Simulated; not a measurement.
Sr (fcc (Cu type), Fm-3m) is relaxed with r²SCAN (plane waves, PAW). What lattice parameters of the conventional cell result?

a = 6.099 Å.

Measured, for comparison: a (Å) 6.045 [static lattice; 0 K; as given in Gábor I. Csonka, John P. Perdew, Adrienn Ruzsinszky et al., Physical Review B (2009), arXiv:0903.4037] against 6.099. The calculation is for a static lattice.

The cell was relaxed with r²SCAN under the symmetry of its start.

Potentials: the earlier of the program's two PAW sets. The files were generated under PBE; for other functionals the program regenerates the frozen cores, and for LDA and PBEsol the local potential too.
